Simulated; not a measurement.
A calculation on bcc Cs returned lattice constant a 5.766 Å, bulk modulus 2.44 GPa.

For reference: lattice constant a 6.039 Å (measured, low-temperature or extrapolated to 0 K; zero-point anharmonic expansion removed; as tabulated in Csonka et al. (2009), arXiv:0903.4037); bulk modulus 2.11 GPa (measured, corrected for temperature and zero-point phonon effects, our sources range from 2.11 to 2.35; as tabulated in Levämäki et al. (2014), arXiv:1402.3671).

### Question
Which level of theory produced these numbers?
A) LDA
B) PBE+SOC
C) RPBE
D) HSE06

### Answer
A, LDA

The others give: HSE06 6.247 Å, 1.92 GPa; RPBE 6.410 Å, 1.65 GPa; PBE+SOC 6.159 Å, 1.96 GPa.

Unless a cell is named, each level is at its own relaxed cell (HSE06 121.87, LDA 95.85, PBE+SOC 116.84, RPBE 131.68 Å³/atom).

Caveats: RPBE's cell is over a tenth larger in volume than the measured one, in the same bcc phase, since this functional underbinds the soft metal. The program's density-functional and Hartree–Fock values are scalar-relativistic unless marked +SOC, with PAW data made under PBE.
